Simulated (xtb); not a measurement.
xtb input (GFN1-xTB):

```bash
xtb mol.xyz --gfn 1 --sp --chrg -1 --uhf 0
```
mol.xyz:
```
9

C     -0.01250278    -0.16829834     1.14391076
N      0.06210633     0.65089648     0.00291556
C     -0.01858037    -0.15746407    -1.14536995
H      0.80260144    -0.95701479     1.22954715
H      0.04682900     0.42338074     2.07234418
H     -0.96149308    -0.78871542     1.23502697
H      0.79603786    -0.94531417    -1.24279419
H      0.03583597     0.44297756    -2.06846351
H     -0.96805666    -0.77701480    -1.23731438
```

Output:

```
-----------------------------------------------------------
     |                   =====================                   |
     |                           x T B                           |
     |                   =====================                   |
     |                         S. Grimme                         |
     |          Mulliken Center for Theoretical Chemistry        |
     |                    University of Bonn                     |
      -----------------------------------------------------------

   xtb is free software: you can redistribute it and/or modify it under
   the terms of the GNU Lesser General Public License as published by
   the Free Software Foundation, either version 3 of the License, or
   (at your option) any later version.

   xtb is distributed in the hope that it will be useful,
   but WITHOUT ANY WARRANTY; without even the implied warranty of
   MERCHANTABILITY or FITNESS FOR A PARTICULAR PURPOSE.  See the
   GNU Lesser General Public License for more details.

   Cite this work as:
   * C. Bannwarth, E. Caldeweyher, S. Ehlert, A. Hansen, P. Pracht,
     J. Seibert, S. Spicher, S. Grimme, WIREs Comput. Mol. Sci., 2020, 11,
     e01493. DOI: 10.1002/wcms.1493

   for GFN2-xTB:
   * C. Bannwarth, S. Ehlert and S. Grimme., J. Chem. Theory Comput., 2019,
     15, 1652-1671. DOI: 10.1021/acs.jctc.8b01176
   for GFN1-xTB:
   * S. Grimme, C. Bannwarth, P. Shushkov, J. Chem. Theory Comput., 2017,
     13, 1989-2009. DOI: 10.1021/acs.jctc.7b00118
   for GFN0-xTB:
   * P. Pracht, E. Caldeweyher, S. Ehlert, S. Grimme, ChemRxiv, 2019, preprint.
     DOI: 10.26434/chemrxiv.8326202.v1
   for GFN-FF:
   * S. Spicher and S. Grimme, Angew. Chem. Int. Ed., 2020, 59, 15665-15673.
     DOI: 10.1002/anie.202004239

   for ALPB and GBSA implicit solvation:
   * S. Ehlert, M. Stahn, S. Spicher, S. Grimme, J. Chem. Theory Comput.,
     2021, 17, 4250-4261. DOI: 10.1021/acs.jctc.1c00471

   for ddCOSMO and CPCM-X implicit solvation:
   * M. Stahn, S. Ehlert, S. Grimme, J. Phys. Chem. A,
     2023, XX, XXXX-XXXX. DOI: 10.1021/acs.jpca.3c04382

   for DFT-D4:
   * E. Caldeweyher, C. Bannwarth and S. Grimme, J. Chem. Phys., 2017,
     147, 034112. DOI: 10.1063/1.4993215
   * E. Caldeweyher, S. Ehlert, A. Hansen, H. Neugebauer, S. Spicher,
     C. Bannwarth and S. Grimme, J. Chem. Phys., 2019, 150, 154122.
     DOI: 10.1063/1.5090222
   * E. Caldeweyher, J.-M. Mewes, S. Ehlert and S. Grimme, Phys. Chem. Chem. Phys.
     2020, 22, 8499-8512. DOI: 10.1039/D0CP00502A

   for sTDA-xTB:
   * S. Grimme and C. Bannwarth, J. Chem. Phys., 2016, 145, 054103.
     DOI: 10.1063/1.4959605

   in the mass-spec context:
   * V. Asgeirsson, C. Bauer and S. Grimme, Chem. Sci., 2017, 8, 4879.
[...]
      -------------------------------------------------------------
                  HL-Gap            0.1482463 Eh            4.0340 eV
             Fermi-level            0.0222377 Eh            0.6051 eV

 SCC (total)                   0 d,  0 h,  0 min,  0.010 sec
 SCC setup                      ...        0 min,  0.000 sec (  2.346%)
 Dispersion                     ...        0 min,  0.000 sec (  0.871%)
 classical contributions        ...        0 min,  0.000 sec (  0.516%)
 integral evaluation            ...        0 min,  0.002 sec ( 22.893%)
 iterations                     ...        0 min,  0.003 sec ( 28.759%)
 molecular gradient             ...        0 min,  0.004 sec ( 41.161%)
 printout                       ...        0 min,  0.000 sec (  3.164%)

         :::::::::::::::::::::::::::::::::::::::::::::::::::::
         ::                     SUMMARY                     ::
         :::::::::::::::::::::::::::::::::::::::::::::::::::::
         :: total energy             -10.780128497436 Eh    ::
         :: gradient norm              0.049985485576 Eh/a0 ::
         :: HOMO-LUMO gap              4.033986115060 eV    ::
         ::.................................................::
         :: SCC energy               -10.883060249021 Eh    ::
         :: -> electrostatic           0.176578066320 Eh    ::
         :: repulsion energy           0.104822042000 Eh    ::
         :: dispersion energy         -0.001890290415 Eh    ::
         :: halogen bond corr.         0.000000000000 Eh    ::
         :: add. restraining           0.000000000000 Eh    ::
         :: total charge              -1.000000000000 e     ::
         :::::::::::::::::::::::::::::::::::::::::::::::::::::

           -------------------------------------------------
          |                Property Printout                |
           -------------------------------------------------

    * Orbital Energies and Occupations

         #    Occupation            Energy/Eh            Energy/eV
      -------------------------------------------------------------
         1        2.0000           -0.4397938             -11.9674
         2        2.0000           -0.3823021             -10.4030
         3        2.0000           -0.3588571              -9.7650
         4        2.0000           -0.2943246              -8.0090
         5        2.0000           -0.2906540              -7.9091
         6        2.0000           -0.2760724              -7.5123
         7        2.0000           -0.2590524              -7.0492
         8        2.0000           -0.2173961              -5.9156
         9        2.0000           -0.1198347              -3.2609
        10        2.0000           -0.0518854              -1.4119 (HOMO)
        11                          0.0963609               2.6221 (LUMO)
        12                          0.1062908               2.8923
        13                          0.1449650               3.9447
        14                          0.1530679               4.1652
        15                          0.1737038               4.7267
        16                          0.1802941               4.9061
        17                          0.3998921              10.8816
Note: The following floating-point exceptions are signalling: IEEE_DENORMAL
normal termination of xtb
        18                          0.4014235              10.9233
        19                          0.4397920              11.9674
        20                          0.4425918              12.0435
        21                          0.5276188              14.3572
       ...                                ...                  ...
        24                          0.6426475              17.4873
      -------------------------------------------------------------
                  HL-Gap            0.1482463 Eh            4.0340 eV
             Fermi-level            0.0222377 Eh            0.6051 eV

  Mulliken/CM5 charges         n(s)   n(p)   n(d)
     1C     0.12954  0.05941   0.968  2.902  0.000
     2N    -0.76760 -0.96375   1.539  4.229  0.000
     3C     0.12954  0.05941   0.968  2.902  0.000
     4H    -0.08578 -0.03142   1.086  0.000  0.000
     5H    -0.07418 -0.01471   1.074  0.000  0.000
     6H    -0.08578 -0.03142   1.086  0.000  0.000
     7H    -0.08578 -0.03142   1.086  0.000  0.000
     8H    -0.07418 -0.01471   1.074  0.000  0.000
     9H    -0.08578 -0.03142   1.086  0.000  0.000

Wiberg/Mayer (AO) data.
largest (>0.10) Wiberg bond orders for each atom

 ---------------------------------------------------------------------------
     #   Z sym  total        # sym  WBO       # sym  WBO       # sym  WBO
 ---------------------------------------------------------------------------
     1   6 C    3.988 --     2 N    1.068     5 H    0.982     6 H    0.956
                             4 H    0.956
     2   7 N    2.368 --     1 C    1.068     3 C    1.068
     3   6 C    3.988 --     2 N    1.068     8 H    0.982     9 H    0.956
                             7 H    0.956
     4   1 H    1.020 --     1 C    0.956
     5   1 H    1.046 --     1 C    0.982
     6   1 H    1.020 --     1 C    0.956
     7   1 H    1.020 --     3 C    0.956
     8   1 H    1.046 --     3 C    0.982
     9   1 H    1.020 --     3 C    0.956
 ---------------------------------------------------------------------------

Topologies differ in total number of bonds
Writing topology from bond orders to xtbtopo.mol

 dipole moment from electron density (au)
     X       Y       Z
  -0.1160  -1.2156  -0.0054  total (Debye):    3.104

           -------------------------------------------------
          | TOTAL ENERGY              -10.780128497436 Eh   |
          | GRADIENT NORM               0.049985485576 Eh/α |
          | HOMO-LUMO GAP               4.033986115060 eV   |
           -------------------------------------------------

------------------------------------------------------------------------
------------------------------------------------------------------------
 total:
 SCF:
```
